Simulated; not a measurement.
A calculation on 2H MoS2 returned lattice constant a 3.122 Å, lattice parameter c 12.132 Å, equilibrium volume per atom 17.07 Å³/atom.

For reference: lattice constant a 3.16 Å (measured, 300 K, not corrected to a static lattice; as tabulated in arXiv:1605.07067); lattice parameter c 12.294 Å (measured, 300 K, no zero-point or thermal correction; as tabulated in arXiv:1605.07067).

**Question.** Which level of theory produced these numbers?
A. r²SCAN+rVV10
B. PBE-D3(BJ)
C. PBE0-D4
D. PBE

**Answer.** C, PBE0-D4

The others give: PBE 3.185 Å, 14.797 Å, 21.67 Å³/atom; r²SCAN+rVV10 3.173 Å, 12.438 Å, 18.07 Å³/atom; PBE-D3(BJ) 3.149 Å, 12.090 Å, 17.31 Å³/atom.

Unless a cell is named, each level is at its own relaxed cell (PBE 21.67, PBE-D3(BJ) 17.31, PBE0-D4 17.07, r²SCAN+rVV10 18.07 Å³/atom).

The crystal itself was run without spin with PBE, PBE-D3(BJ); a magnetic state was not tried in these runs.

Caveats: for a layered or molecular solid the relaxed cell lies over 5 % above the published volume, where the minimum can be shallow (PBE); the cell comes from a level without a dispersion term, which matters for the spacing of layers, chains or molecules (PBE). The program's density-functional and Hartree–Fock values are scalar-relativistic unless marked +SOC, with PAW data made under PBE.
